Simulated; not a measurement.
**B₂H₂ (triplet): one geometry, many settings at scale of all distances = 1.323**

What do other methods and options give for B₂H₂ (triplet) at this geometry, and how long do they take?

Program: an electronic-structure code, Gaussian basis. Level of theory: the settings change from run to run. These are calculated values, not measurements.

19 further runs of the same task are left out: 2 for a mislabelled method, 13 that didn't finish, 4 set aside as unsound or not needed.

## Step 1: The geometry

The geometry derives from a PBE0/def2-TZVP stationary point (not a proven minimum). All distances are scaled together.

4 atoms, charge 0, spin multiplicity 3.

Atoms are counted from 1 here; the program's logs count them from 0.

No contacts short enough for the rule that draws bonds.

## Step 2: CCSD(T) on ROHF/cc-pVDZ

File in.yaml:

```yaml
crystal:
  periodic: [false, false, false]
  atoms:
    - {symbol: B, position_ang: [0.000000, 0.000000, 0.893856]}
    - {symbol: B, position_ang: [0.000000, 0.000000, -1.203208]}
    - {symbol: H, position_ang: [0.000000, 1.386329, 1.659029]}
    - {symbol: H, position_ang: [0.000000, -1.386329, 1.659029]}
basis:
  gaussian: {orbitals: cc-pVDZ}
magnetization: {spin_polarized: false, initial_magnetization: 2}
correlation: {method: ccsd_t, electrons: outside_noble_gas}
accuracy: high
scf: {lower_state_search: light}
```

The run is started by

```sh
$ dft run in.yaml --threads 1 --pin off --events-out ev --progress --plain --max-ram 2393MiB
```

The log of the run, cut to the lines that bear on the results:

```text
Functional definition: HF
  name "HF"
  cite "Fock, Z. Phys. 61, 126 (1930) doi:10.1007/BF01340294"
  parent pbe
[...]
813 factors; integrals over basis functions are off by at most 2.5e-9 eV
[...]
mean field -1367.54867081 eV, -50.2564866946 hartree, gradient 2.0e-8 eV, S^2 2.000000; 8 other end points of the search recorded, 0 dependent functions left out
[...]
determinant -1367.54867081 eV, -50.2564866946 hartree, with singles and doubles -1372.20923819 eV, -50.4277593868 hartree
determinant -1367.15145807 eV, -50.2418893956 hartree, with singles and doubles -1371.54523672 eV, -50.4033577827 hartree
determinant -1364.61639426 eV, -50.1487275188 hartree, with singles and doubles -1369.85030770 eV, -50.3410702901 hartree
determinant -1364.09660491 eV, -50.1296256126 hartree, with singles and doubles -1369.46744213 eV, -50.3270002398 hartree
2 core orbitals not correlated: weight in the atoms' cores, before any rotation towards them, 1.000 or more for the frozen orbitals, at most 0.000 for the correlated occupied ones
reference -1367.54867081 eV, -50.2564866946 hartree; 5, 3 occupied and 31, 33 virtual orbitals, 813 factors
second order -3.46144616 eV of doubles, -0.04628887 eV of singles
cycle   1  -4.66007210 eV  change    5.0e-4 eV  update   2.6e-3
[...]
cycle  24  -4.66116800 eV  change  -6.3e-10 eV  update  3.6e-10
perturbative correction -0.19765150 eV, -0.0072635587 hartree
Total energy: -1372.40749032 eV, -50.4350450179 hartree
```

It took 3.3 s on 1 thread of Arm Neoverse V1, shared host.

From the report: correlation -4.8588 eV; T1 0.064; largest double amplitude 0.10.

## Step 3: CCSDT on ROHF/6-31G

Changes to in.yaml since step 2:

```diff
@@ -8,6 +8,6 @@
 basis:
-  gaussian: {orbitals: cc-pVDZ}
+  gaussian: {orbitals: 6-31G, fitting: {mean_field: def2-universal-jkfit}}
 magnetization: {spin_polarized: false, initial_magnetization: 2}
-correlation: {method: ccsd_t, electrons: outside_noble_gas}
-accuracy: high
+hamiltonian: {pseudopotentials: {relativity: scalar}}
+correlation: {method: ccsdt, electrons: all}
 scf: {lower_state_search: light}
```

Same command.

The log of the run, cut to the lines that bear on the results:

```text
Functional definition: HF
  name "HF"
  cite "Fock, Z. Phys. 61, 126 (1930) doi:10.1007/BF01340294"
  parent pbe
[...]
186 factors; integrals over basis functions are off by at most 1.2e-1 eV
[...]
mean field -1367.27521372 eV, -50.2464373318 hartree, gradient 2.9e-6 eV, S^2 2.000000; 7 other end points of the search recorded, 0 dependent functions left out
[...]
determinant -1367.27521372 eV, -50.2464373318 hartree, with singles and doubles -1370.70969590 eV, -50.3726522238 hartree
determinant -1366.86913702 eV, -50.2315142885 hartree, with singles and doubles -1370.01453489 eV, -50.3471055281 hartree
determinant -1364.29550337 eV, -50.1369349960 hartree, with singles and doubles -1368.31257901 eV, -50.2845598030 hartree
reference -1367.27521372 eV, -50.2464373318 hartree; 7, 5 occupied and 15, 17 virtual orbitals, 186 factors
second order -2.35841794 eV of doubles, -0.02026450 eV of singles
cycle   1  -2.92101931 eV  change   -5.4e-1 eV  update   9.4e-2
[...]
cycle  19  -3.63328492 eV  change   -9.2e-7 eV  update   9.3e-7
Total energy: -1370.90849864 eV, -50.3799580900 hartree
Relativity: scalar
```

Wall time 2.8 s (1 thread of Arm Neoverse V1, shared host).

From the report: correlation -3.6333 eV; T1 0.057; largest double amplitude 0.14.

## Step 4: MP2 on ROHF/cc-pVDZ

File in.yaml:

```yaml
crystal:
  periodic: [false, false, false]
  atoms:
    - {symbol: B, position_ang: [0.000000, 0.000000, 0.893856]}
    - {symbol: B, position_ang: [0.000000, 0.000000, -1.203208]}
    - {symbol: H, position_ang: [0.000000, 1.386329, 1.659029]}
    - {symbol: H, position_ang: [0.000000, -1.386329, 1.659029]}
basis:
  gaussian: {orbitals: cc-pVDZ}
magnetization: {spin_polarized: false, initial_magnetization: 2}
correlation: {method: mp2, electrons: all}
```

The command is unchanged.

The log of the run:

```text
Functional definition: HF
  name "HF"
  cite "Fock, Z. Phys. 61, 126 (1930) doi:10.1007/BF01340294"
  parent pbe
  exchange = exact_x
  correlation = 0
354 factors; integrals over basis functions are off by at most 1.3e-3 eV
mean field evaluation 1: about -1365.6441 eV, gradient 9.6e0 eV
mean field evaluation 2: about -1365.6445 eV, gradient 9.6e0 eV
mean field evaluation 4: about -1367.0872 eV, gradient 2.3e0 eV
mean field evaluation 8: about -1367.5437 eV, gradient 6.4e-1 eV
mean field evaluation 16: about -1367.5487 eV, gradient 1.3e-6 eV
mean field evaluation 32: about -1367.5486 eV, gradient 3.4e-2 eV
mean field -1367.54866841 eV, -50.2564866064 hartree, gradient 1.3e-6 eV, S^2 2.000000; 6 other end points of the search recorded, 0 dependent functions left out
mean field evaluation 64: about -1367.6405 eV, gradient 7.4e-4 eV
reference -1367.54866841 eV, -50.2564866064 hartree; 7, 5 occupied and 31, 33 virtual orbitals, 354 factors
second order -3.52320730 eV of doubles, -0.04657032 eV of singles
Total energy: -1371.11844603 eV, -50.3876735143 hartree
```

Run time: 0.61 s. Hardware: 1 thread of Arm Neoverse V1, shared host.

## Step 5: BCCD(T) on ROHF/6-31++G**

Changes to in.yaml since step 4:

```diff
@@ -8,4 +8,5 @@
 basis:
-  gaussian: {orbitals: cc-pVDZ}
+  gaussian: {orbitals: "6-31++G**"}
 magnetization: {spin_polarized: false, initial_magnetization: 2}
-correlation: {method: mp2, electrons: all}
+correlation: {method: bccd_t, electrons: all}
+output: {forces: true}
```

Same command.

The log of the run, cut to the lines that bear on the results:

```text
Functional definition: HF
  name "HF"
  cite "Fock, Z. Phys. 61, 126 (1930) doi:10.1007/BF01340294"
  parent pbe
[...]
447 factors; integrals over basis functions are off by at most 1.0e-3 eV
[...]
mean field -1367.39440362 eV, -50.2508174798 hartree, gradient 2.0e-6 eV, S^2 2.000000; 8 other end points of the search recorded, 0 dependent functions left out
[...]
determinant -1367.39440362 eV, -50.2508174798 hartree, with singles and doubles -1372.03881660 eV, -50.4214965088 hartree
determinant -1366.99718740 eV, -50.2362200529 hartree, with singles and doubles -1371.39335615 eV, -50.3977762745 hartree
determinant -1364.42382664 eV, -50.1416507893 hartree, with singles and doubles -1369.71336054 eV, -50.3360375749 hartree
determinant -1363.97490040 eV, -50.1251530542 hartree, with singles and doubles -1369.37660179 eV, -50.3236619188 hartree
reference -1367.39440362 eV, -50.2508174798 hartree; 7, 5 occupied and 43, 45 virtual orbitals, 447 factors
second order -3.56609226 eV of doubles, -0.04118296 eV of singles
cycle   1  -4.63130771 eV  change   -3.3e-1 eV  update   3.5e-2
[...]
cycle  17  -4.64910830 eV  change   -4.5e-8 eV  update   2.0e-7
perturbative correction -0.22795345 eV, -0.0083771349 hartree
[...]
Total energy: -1372.27146537 eV, -50.4300461935 hartree
Atom 0 at     0.000000     0.000000     0.893856 Å, force    -0.000000     0.000000     0.403123 eV/Å
Atom 1 at     0.000000     0.000000    -1.203208 Å, force    -0.000000    -0.000000     3.587721 eV/Å
Atom 2 at     0.000000     1.386329     1.659029 Å, force    -0.000000    -3.375620    -1.995422 eV/Å
Atom 3 at     0.000000    -1.386329     1.659029 Å, force    -0.000000     3.375620    -1.995422 eV/Å
Dipole moment:     0.000000     0.000000    -0.132058 e Å
```

Wall time 12 s (1 thread of Arm Neoverse V1, shared host); peak memory 0.28 GiB.

From the report: correlation -4.8771 eV; largest double amplitude 0.07.

## Step 6: CASCI(4,7)/STO-3G

Changes to in.yaml since step 5:

```diff
@@ -8,5 +8,5 @@
 basis:
-  gaussian: {orbitals: "6-31++G**"}
+  gaussian: {orbitals: STO-3G}
 magnetization: {spin_polarized: false, initial_magnetization: 2}
-correlation: {method: bccd_t, electrons: all}
+correlation: {active_space: {window: {electrons: 4, orbitals: 7}, fixed_orbitals: true}}
 output: {forces: true}
```

Same command.

The log of the run, cut to the lines that bear on the results:

```text
Functional definition: HF
  name "HF"
  cite "Fock, Z. Phys. 61, 126 (1930) doi:10.1007/BF01340294"
  parent pbe
[...]
148 factors; integrals over basis functions are off by at most 2.7e-4 eV
[...]
mean field -1347.09281789 eV, -49.5047479652 hartree, gradient 2.3e-6 eV, S^2 2.000000; 9 other end points of the search recorded, 0 dependent functions left out
reference -1347.09281789 eV, -49.5047479652 hartree; 7, 5 occupied and 5, 7 virtual orbitals, 148 factors
state -1347.59376215 eV, -49.5231573271 hartree
[...]
Total energy: -1347.59376215 eV, -49.5231573271 hartree
Atom 0 at     0.000000     0.000000     0.893856 Å, force     0.000000     0.000000    -0.356959 eV/Å
Atom 1 at     0.000000     0.000000    -1.203208 Å, force     0.000000     0.000000     6.175801 eV/Å
Atom 2 at     0.000000     1.386329     1.659029 Å, force    -0.000000    -5.534666    -2.909421 eV/Å
Atom 3 at     0.000000    -1.386329     1.659029 Å, force    -0.000000     5.534666    -2.909421 eV/Å
Dipole moment:     0.000000     0.000000    -0.174758 e Å
```

Wall time 0.18 s (1 thread of Arm Neoverse V1, shared host).

From the report: 112 determinants; active occupations 1.97, 1.00, 1.00, 0.02, 0.01, 0.00, 0.00.

## Step 7: MRCISD+Q(2,4)/6-31G

Changes to in.yaml since step 6:

```diff
@@ -8,5 +8,4 @@
 basis:
-  gaussian: {orbitals: STO-3G}
+  gaussian: {orbitals: 6-31G}
 magnetization: {spin_polarized: false, initial_magnetization: 2}
-correlation: {active_space: {window: {electrons: 4, orbitals: 7}, fixed_orbitals: true}}
-output: {forces: true}
+correlation: {method: fic_mrcisd_q, electrons: outside_noble_gas, active_space: {window: {electrons: 2, orbitals: 4}}}
```

Launched as before.

The log of the run, cut to the lines that bear on the results:

```text
Functional definition: HF
  name "HF"
  cite "Fock, Z. Phys. 61, 126 (1930) doi:10.1007/BF01340294"
  parent pbe
[...]
316 factors; integrals over basis functions are off by at most 2.9e-4 eV
[...]
mean field -1366.92467551 eV, -50.2335552900 hartree, gradient 1.4e-6 eV, S^2 2.000000; 6 other end points of the search recorded, 0 dependent functions left out
reference -1366.92467551 eV, -50.2335552900 hartree; 7, 5 occupied and 15, 17 virtual orbitals, 316 factors
state -1367.03979042 eV, -50.2377856849 hartree
contracted CI cycle   1: correlation 0.00000000 eV, 0.0000000000 hartree, residual 1.04e1 eV
contracted CI cycle   2: correlation -2.76831300 eV, -0.1017336262 hartree, residual 2.62e0 eV
contracted CI cycle   3: correlation -2.97947496 eV, -0.1094936853 hartree, residual 9.22e-1 eV
contracted CI cycle   4: correlation -3.00397147 eV, -0.1103939152 hartree, residual 2.79e-1 eV
contracted CI cycle   5: correlation -3.00645884 eV, -0.1104853244 hartree, residual 1.20e-1 eV
contracted CI cycle   6: correlation -3.00689128 eV, -0.1105012165 hartree, residual 4.29e-2 eV
contracted CI cycle   7: correlation -3.00694740 eV, -0.1105032787 hartree, residual 1.53e-2 eV
contracted CI cycle   8: correlation -3.00695394 eV, -0.1105035193 hartree, residual 5.42e-3 eV
contracted CI cycle   9: correlation -3.00695474 eV, -0.1105035484 hartree, residual 1.92e-3 eV
contracted CI cycle  10: correlation -3.00695484 eV, -0.1105035524 hartree, residual 7.33e-4 eV
state -1367.03979042 eV, -50.2377856849 hartree; corrected -1370.37513924 eV, -50.3603574934 hartree
Total energy: -1370.37513924 eV, -50.3603574934 hartree
```

Wall time 0.91 s (1 thread of Arm Neoverse V1, shared host).

From the report: 8 determinants; active occupations 0.99, 0.99, 0.01, 0.01.

## Step 8: NEVPT2(8,6)/6-31G

Changes to in.yaml since step 7:

```diff
@@ -10,2 +10,3 @@
 magnetization: {spin_polarized: false, initial_magnetization: 2}
-correlation: {method: fic_mrcisd_q, electrons: outside_noble_gas, active_space: {window: {electrons: 2, orbitals: 4}}}
+correlation: {method: sc_nevpt2, electrons: outside_noble_gas, active_space: {window: {electrons: 8, orbitals: 6}, states: [{multiplicity: 3, weights: [1, 1, 0.5, 1]}]}}
+scf: {lower_state_search: full}
```

The command is unchanged.

The log of the run, cut to the lines that bear on the results:

```text
Functional definition: HF
  name "HF"
  cite "Fock, Z. Phys. 61, 126 (1930) doi:10.1007/BF01340294"
  parent pbe
[...]
518 factors; integrals over basis functions are off by at most 1.2e-7 eV
[...]
mean field -1366.92469883 eV, -50.2335561473 hartree, gradient 1.5e-6 eV, S^2 2.000000; 11 other end points of the search recorded, 0 dependent functions left out
reference -1366.92469883 eV, -50.2335561473 hartree; 7, 5 occupied and 15, 17 virtual orbitals, 518 factors
state -1366.52068965 eV, -50.2187090835 hartree
state -1366.17468250 eV, -50.2059935553 hartree
state -1364.55921017 eV, -50.1466260422 hartree
state -1362.91550429 eV, -50.0862209655 hartree
state -1366.52068965 eV, -50.2187090835 hartree; corrected -1368.37679069 eV, -50.2869195387 hartree
state -1366.17468250 eV, -50.2059935553 hartree; corrected -1368.59224319 eV, -50.2948372721 hartree
[...]
state -1364.58911711 eV, -50.1477251020 hartree
state -1361.71809555 eV, -50.0422170058 hartree
state -1367.07280262 eV, -50.2389988609 hartree; corrected -1369.13083644 eV, -50.3146302088 hartree
state -1366.65764561 eV, -50.2237421222 hartree; corrected -1368.47351329 eV, -50.2904740289 hartree
state -1364.58911711 eV, -50.1477251020 hartree; corrected -1366.50558905 eV, -50.2181541468 hartree
state -1361.71809555 eV, -50.0422170058 hartree; corrected -1364.28650678 eV, -50.1366043775 hartree
state -1366.52068965 eV, -50.2187090835 hartree; corrected -1368.37679069 eV, -50.2869195387 hartree
state -1366.17468250 eV, -50.2059935553 hartree; corrected -1368.59224319 eV, -50.2948372721 hartree
state -1364.55921017 eV, -50.1466260422 hartree; corrected -1366.55747851 eV, -50.2200610492 hartree
state -1362.91550429 eV, -50.0862209655 hartree; corrected -1365.32167187 eV, -50.1746459928 hartree
the orbitals are reached from a further start. From the first start the search ends at -1365.06945402 eV, -50.1653771580 hartree
Total energy: -1367.30555571 eV, -50.2475523795 hartree
```

It took 0.91 s on 1 thread of Arm Neoverse V1, shared host.

From the report: 60 determinants; active occupations (of the averaged states) 2.00, 1.92, 1.71, 1.18, 0.72, 0.47.

## Step 9: CCSDT(Q)/STO-3G

File in.yaml:

```yaml
crystal:
  periodic: [false, false, false]
  atoms:
    - {symbol: B, position_ang: [0.000000, 0.000000, 0.893856]}
    - {symbol: B, position_ang: [0.000000, 0.000000, -1.203208]}
    - {symbol: H, position_ang: [0.000000, 1.386329, 1.659029]}
    - {symbol: H, position_ang: [0.000000, -1.386329, 1.659029]}
basis:
  gaussian: {orbitals: STO-3G}
magnetization: {spin_polarized: false, initial_magnetization: 2}
hamiltonian: {xc: {name: B3LYP}}
correlation: {method: ccsdt_q, electrons: all}
scf: {lower_state_search: off}
output: {forces: true}
```

Launched as before.

The log of the run, cut to the lines that bear on the results:

```text
Functional definition: B3LYP
  name "B3LYP"
  cite "Stephens, Devlin, Chabalowski & Frisch, J. Phys. Chem. 98, 11623 (1994) doi:10.1021/j100096a001"
  cite "Becke, Phys. Rev. A 38, 3098 (1988) doi:10.1103/PhysRevA.38.3098"
  cite "Lee, Yang & Parr, Phys. Rev. B 37, 785 (1988) doi:10.1103/PhysRevB.37.785"
  cite "Vosko, Wilk & Nusair, Can. J. Phys. 58, 1200 (1980) doi:10.1139/p80-159"
[...]
185 factors; integrals over basis functions are off by at most 4.6e-8 eV
[...]
mean field -1357.41128693 eV, -49.8839447084 hartree, gradient 2.0e-6 eV, S^2 2.000000; 0 other end points of the search recorded, 0 dependent functions left out
reference -1346.42458829 eV, -49.4801909803 hartree; 7, 5 occupied and 5, 7 virtual orbitals, 185 factors
second order -2.58648272 eV of doubles, -0.23853481 eV of singles
cycle   1  -3.32004371 eV  change   -6.4e-1 eV  update   1.0e-1
[...]
cycle  19  -4.03054622 eV  change   -2.6e-7 eV  update   3.2e-7
perturbative correction -0.00797284 eV, -0.0002929964 hartree
WARN: these amplitudes may be one of several solutions (largest doubles amplitude 0.14, level shift 0.97 eV)
[...]
Total energy: -1350.46310734 eV, -49.6286038181 hartree
Atom 0 at     0.000000     0.000000     0.893856 Å, force    -0.000000    -0.000000    -0.063049 eV/Å
Atom 1 at     0.000000     0.000000    -1.203208 Å, force     0.000000     0.000000     5.008107 eV/Å
Atom 2 at     0.000000     1.386329     1.659029 Å, force    -0.000000    -4.491611    -2.472529 eV/Å
Atom 3 at     0.000000    -1.386329     1.659029 Å, force    -0.000000     4.491611    -2.472529 eV/Å
Dipole moment:     0.000000    -0.000000    -0.255673 e Å
Checks for a lower state left out: starts, cluster_reference, orbital_swaps, neighbouring_geometries, increment
```

Run time: 13 s. Hardware: 1 thread of Arm Neoverse V1, shared host; peak memory 0.26 GiB.

From the report: correlation -4.0385 eV; T1 0.025; largest double amplitude 0.14. The orbitals are Kohn-Sham ones, so correlation energy and T1 don't compare with those on Hartree-Fock orbitals. The report flags that the cluster equations may have other roots.

## Step 10: MP2 on UHF/def2-mTZVP

File in.yaml:

```yaml
crystal:
  periodic: [false, false, false]
  atoms:
    - {symbol: B, position_ang: [0.000000, 0.000000, 0.893856]}
    - {symbol: B, position_ang: [0.000000, 0.000000, -1.203208]}
    - {symbol: H, position_ang: [0.000000, 1.386329, 1.659029]}
    - {symbol: H, position_ang: [0.000000, -1.386329, 1.659029]}
basis:
  gaussian: {orbitals: def2-mTZVP, fitting: {mean_field: def2-universal-jkfit}}
magnetization: {spin_polarized: true, initial_magnetization: 2}
correlation: {method: mp2, electrons: all}
```

Same command.

The log of the run:

```text
Functional definition: HF
  name "HF"
  cite "Fock, Z. Phys. 61, 126 (1930) doi:10.1007/BF01340294"
  parent pbe
  exchange = exact_x
  correlation = 0
186 factors; integrals over basis functions are off by at most 9.1e-1 eV
mean field evaluation 1: about -1365.4357 eV, gradient 9.0e0 eV
mean field evaluation 2: about -1366.7684 eV, gradient 4.6e0 eV
mean field evaluation 4: about -1367.3096 eV, gradient 1.5e0 eV
mean field evaluation 8: about -1367.6159 eV, gradient 2.5e-1 eV
mean field evaluation 16: about -1367.2192 eV, gradient 1.8e-6 eV
mean field evaluation 32: about -1367.2154 eV, gradient 4.1e-1 eV
mean field -1367.62030984 eV, -50.2591193804 hartree, gradient 1.2e-6 eV, S^2 2.014919; 6 other end points of the search recorded, 0 dependent functions left out
reference -1367.62030984 eV, -50.2591193804 hartree; 7, 5 occupied and 37, 39 virtual orbitals, 186 factors
second order -3.85567195 eV of doubles, -0.00000000 eV of singles
Total energy: -1371.47598179 eV, -50.4008127109 hartree
```

Run time: 0.36 s. Hardware: 1 thread of Arm Neoverse V1, shared host.

From the report: ⟨S²⟩ of the determinant 2.015 (pure triplet: 2.00).

## Step 11: The runs in one table

 † marks a result that the program doubts.

```csv
level,correlated,functions,energy (eV),time
CCSD(T) on ROHF/cc-pVDZ,outside noble gas,38,-1372.4075,3.3 s
CCSDT on ROHF/6-31G (relativity set),all,22,-1370.9085,2.8 s
MP2 on ROHF/cc-pVDZ,all,38,-1371.1184,0.61 s
BCCD(T) on ROHF/6-31++G**,all,50,-1372.2715,12 s
"CASCI(4,7)/STO-3G",,12,-1347.5938,0.18 s
"MRCISD+Q(2,4)/6-31G",outside noble gas,22,-1370.3751,0.91 s
"NEVPT2(8,6)/6-31G (mean of several states)",outside noble gas,22,-1367.3056,0.91 s
CCSDT(Q)/STO-3G (on B3LYP orbitals) †,all,12,-1350.4631,13 s
MP2 on UHF/def2-mTZVP,all,44,-1371.4760,0.36 s
```

## Step 12: What came out

| quantity | value |
| --- | --- |
| runs | 9 |
| quickest | CASCI(4,7)/STO-3G, 0.18 s |
| slowest | CCSDT(Q)/STO-3G (on B3LYP orbitals) †, 13 s |

**Reading.** Total energies in different bases, with other cores or another treatment of relativity can't be set against each other. CCSDT(Q)/STO-3G (on B3LYP orbitals) † took 70 times as long as CASCI(4,7)/STO-3G; the jobs differ in more than the method.
